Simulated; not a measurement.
# SiNH4+ (singlet): correlated methods under varied settings

Aim: run SiNH4+ (singlet) at one geometry under a spread of methods and options, and see what each costs and gives.

Computed with an electronic-structure code, Gaussian basis. Level: the settings change from run to run.

21 further runs of the same task are left out: 1 for a known fault of the program, 11 that didn't finish, 9 set aside as unsound or not needed.

**1. The geometry**

The geometry is a PBE0/def2-TZVP stationary point (not a proven minimum) of the parent state, kept for this charge and spin.

6 atoms, charge 1, spin multiplicity 1.

Atoms are counted from 1 here; the program's logs count them from 0.

Bond lengths: Si1–N2 1.725 Å, Si1–H3 1.493 Å, Si1–H4 1.493 Å, N2–H5 1.008 Å, N2–H6 1.008 Å. Angles: N2–Si1–H3 107.3°, N2–Si1–H4 107.3°, H3–Si1–H4 110.5°, Si1–N2–H5 119.9°, Si1–N2–H6 119.9°, H5–N2–H6 110.9°.

**2. CCSD/6-31G**

File in.yaml:

```yaml
crystal:
  periodic: [false, false, false]
  atoms:
    - {symbol: Si, position_ang: [-0.090650, 0.000000, 0.595316]}
    - {symbol: N, position_ang: [0.112778, 0.000000, -1.117785]}
    - {symbol: H, position_ang: [0.579153, -1.226824, 1.121000]}
    - {symbol: H, position_ang: [0.579153, 1.226824, 1.121000]}
    - {symbol: H, position_ang: [-0.099805, -0.830073, -1.648445]}
    - {symbol: H, position_ang: [-0.099805, 0.830073, -1.648445]}
basis:
  gaussian: {orbitals: 6-31G}
total_charge: 1
magnetization: {spin_polarized: false}
hamiltonian: {xc: {name: PBE0}}
correlation: {method: ccsd, electrons: outside_noble_gas}
scf: {lower_state_search: full}
```

Started as:

```console
$ dft run in.yaml --threads 1 --pin off --events-out ev --progress --plain --max-ram 2393MiB
```

The program printed, cut to the lines that bear on the results:

```text
Functional definition: PBE0
  name "PBE0"
  cite "Adamo & Barone, J. Chem. Phys. 110, 6158 (1999) doi:10.1063/1.478522"
  cite "Perdew, Burke & Ernzerhof, Phys. Rev. Lett. 77, 3865 (1996) doi:10.1103/PhysRevLett.77.3865"
  parent pbe
[...]
400 factors; integrals over basis functions are off by at most 2.4e-4 eV
[...]
mean field -9417.29607943 eV, -346.0792476466 hartree, gradient 5.6e-6 eV, S^2 0.000000; 0 other end points of the search recorded, 0 dependent functions left out
6 core orbitals not correlated: weight in the atoms' cores, before any rotation towards them, 1.000 or more for the frozen orbitals, at most 0.000 for the correlated occupied ones
reference -9396.62341158 eV, -345.3195411153 hartree; 6, 6 occupied and 18, 18 virtual orbitals, 400 factors
second order -5.06891881 eV of doubles, -0.18932337 eV of singles
cycle   1  -5.21895219 eV  change    2.5e-2 eV  update   1.0e-1
[...]
cycle  10  -5.60631840 eV  change    3.4e-6 eV  update   6.3e-6
Total energy: -9402.22972998 eV, -345.5255695165 hartree
```

It took 1 s on 1 thread of Arm Neoverse V1, shared host.

From the report: correlation -5.6063 eV; T1 0.012; largest double amplitude 0.14. The orbitals are Kohn-Sham ones, so correlation energy and T1 don't compare with those on Hartree-Fock orbitals.

**3. CCSD on UHF/6-31G**

Edit in.yaml of step 2 so:

```diff
@@ -12,5 +12,4 @@
 total_charge: 1
-magnetization: {spin_polarized: false}
-hamiltonian: {xc: {name: PBE0}}
-correlation: {method: ccsd, electrons: outside_noble_gas}
-scf: {lower_state_search: full}
+magnetization: {spin_polarized: true, initial_magnetization: 0}
+correlation: {method: ccsd, electrons: valence}
+scf: {lower_state_search: off}
```

Launched as before.

The program printed, cut to the lines that bear on the results:

```text
Functional definition: HF
  name "HF"
  cite "Fock, Z. Phys. 61, 126 (1930) doi:10.1007/BF01340294"
  parent pbe
[...]
400 factors; integrals over basis functions are off by at most 2.4e-4 eV
[...]
mean field -9396.89441846 eV, -345.3295004345 hartree, gradient 3.1e-6 eV, S^2 0.000000; 0 other end points of the search recorded, 0 dependent functions left out
6 core orbitals not correlated: weight in the atoms' cores, before any rotation towards them, 1.000 or more for the frozen orbitals, at most 0.000 for the correlated occupied ones
reference -9396.89441846 eV, -345.3295004345 hartree; 6, 6 occupied and 18, 18 virtual orbitals, 400 factors
second order -4.74127338 eV of doubles, -0.00000000 eV of singles
cycle   1  -4.99305921 eV  change   -2.5e-1 eV  update   1.0e-1
[...]
cycle  10  -5.40326117 eV  change    8.0e-6 eV  update   8.3e-6
Total energy: -9402.29767963 eV, -345.5280666201 hartree
Checks for a lower state left out: stability, starts, cluster_reference, orbital_swaps, neighbouring_geometries, increment
```

Run time: 0.42 s. Hardware: 1 thread of Arm Neoverse V1, shared host.

From the report: ⟨S²⟩ of the determinant 0.000 (pure singlet: 0.00); correlation -5.4033 eV; T1 0.031; largest double amplitude 0.14.

**4. CCSDT(Q)/B on RHF/6-31G**

Edit in.yaml of step 3 so:

```diff
@@ -12,4 +12,4 @@
 total_charge: 1
-magnetization: {spin_polarized: true, initial_magnetization: 0}
-correlation: {method: ccsd, electrons: valence}
-scf: {lower_state_search: off}
+magnetization: {spin_polarized: false}
+correlation: {method: ccsdt_q_b, electrons: valence}
+scf: {omitted_lower_state_checks: [cluster_reference]}
```

Same command.

The program printed, cut to the lines that bear on the results:

```text
Functional definition: HF
  name "HF"
  cite "Fock, Z. Phys. 61, 126 (1930) doi:10.1007/BF01340294"
  parent pbe
[...]
698 factors; integrals over basis functions are off by at most 1.1e-7 eV
[...]
mean field -9396.89451917 eV, -345.3295041355 hartree, gradient 4.7e-6 eV, S^2 0.000000; 0 other end points of the search recorded, 0 dependent functions left out; unrestricted orbitals would lower it
6 core orbitals not correlated: weight in the atoms' cores, before any rotation towards them, 1.000 or more for the frozen orbitals, at most 0.000 for the correlated occupied ones
reference -9396.89451917 eV, -345.3295041355 hartree; 6, 6 occupied and 18, 18 virtual orbitals, 698 factors
second order -4.74133887 eV of doubles, -0.00000000 eV of singles
cycle   1  -4.99308596 eV  change   -2.5e-1 eV  update   1.1e-1
[...]
cycle  15  -5.57870384 eV  change    3.3e-7 eV  update   3.8e-7
perturbative correction -0.01540528 eV, -0.0005661336 hartree
Total energy: -9402.48862829 eV, -345.5350838539 hartree
Checks for a lower state left out: cluster_reference
```

Wall time 2 s (1 thread of Arm Neoverse V1, shared host).

From the report: correlation -5.5941 eV; T1 0.031; largest double amplitude 0.16.

**5. CCSDT(Q) on UHF/6-31G**

Edit in.yaml of step 4 so:

```diff
@@ -12,4 +12,4 @@
 total_charge: 1
-magnetization: {spin_polarized: false}
-correlation: {method: ccsdt_q_b, electrons: valence}
-scf: {omitted_lower_state_checks: [cluster_reference]}
+magnetization: {spin_polarized: true, initial_magnetization: 0}
+correlation: {method: ccsdt_q, electrons: outside_noble_gas, diis_vectors: 12}
+scf: {lower_state_search: light}
```

Launched as before.

The program printed, cut to the lines that bear on the results:

```text
Functional definition: HF
  name "HF"
  cite "Fock, Z. Phys. 61, 126 (1930) doi:10.1007/BF01340294"
  parent pbe
[...]
698 factors; integrals over basis functions are off by at most 1.1e-7 eV
[...]
mean field -9396.93090615 eV, -345.3308413324 hartree, gradient 9.3e-6 eV, S^2 0.316565; 8 other end points of the search recorded, 0 dependent functions left out
determinant -9396.93090615 eV, -345.3308413324 hartree, with singles and doubles -9402.27546440 eV, -345.5272502255 hartree
determinant -9396.89451917 eV, -345.3295041355 hartree, with singles and doubles -9402.29856048 eV, -345.5280989909 hartree
determinant -9396.93090615 eV, -345.3308413324 hartree, with singles and doubles -9402.29166254 eV, -345.5278454960 hartree
determinant -9396.89451917 eV, -345.3295041355 hartree, with singles and doubles -9402.29779600 eV, -345.5280708967 hartree
6 core orbitals not correlated: weight in the atoms' cores, before any rotation towards them, 1.000 or more for the frozen orbitals, at most 0.000 for the correlated occupied ones
reference -9396.89451917 eV, -345.3295041355 hartree; 6, 6 occupied and 18, 18 virtual orbitals, 698 factors
second order -4.74133885 eV of doubles, -0.00000000 eV of singles
cycle   1  -4.99308595 eV  change   -2.5e-1 eV  update   1.1e-1
[...]
cycle  14  -5.57870290 eV  change    1.6e-7 eV  update   8.4e-7
perturbative correction -0.01839734 eV, -0.0006760899 hartree
Total energy: -9402.49161941 eV, -345.5351937756 hartree
```

Wall time 8 s (1 thread of Arm Neoverse V1, shared host).

From the report: ⟨S²⟩ of the determinant 0.000 (pure singlet: 0.00); correlation -5.5971 eV; T1 0.031; largest double amplitude 0.16.

**6. The runs in one table**

```csv
level,correlated,functions,energy (eV),time
CCSD/6-31G (on PBE0 orbitals),outside noble gas,30,-9402.2297,1 s
CCSD on UHF/6-31G,valence,30,-9402.2977,0.42 s
CCSDT(Q)/B on RHF/6-31G,valence,30,-9402.4886,2 s
CCSDT(Q) on UHF/6-31G,outside noble gas,30,-9402.4916,8 s
```

**7. Summary of results**

| quantity | value |
| --- | --- |
| runs | 4 |
| quickest | CCSD on UHF/6-31G, 0.42 s |
| slowest | CCSDT(Q) on UHF/6-31G, 8 s |

Total energies in different bases, with other cores or another treatment of relativity can't be set against each other. CCSDT(Q) on UHF/6-31G took 19 times as long as CCSD on UHF/6-31G; the jobs differ in more than the method.
